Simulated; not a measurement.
Pt (fcc (Cu type), Fm-3m) is relaxed with r²SCAN+D4 in a plane-wave PAW code. What lattice parameters of the conventional cell result?

a = 3.930 Å.

Measured, for comparison: a (Å) 3.913 [static lattice; 0 K; as given in Daniel Mejia-Rodriguez, S. B. Trickey, Physical review. B. (2018), arXiv:1807.09216] against 3.930. The calculation is for a static lattice.

The cell was relaxed with r²SCAN+D4 under the symmetry of its start. The run is not spin-polarised. The pairwise dispersion correction was not fitted to metals. Spin–orbit coupling is left out wherever it is not named.

Potentials: the later of the program's two PAW sets.
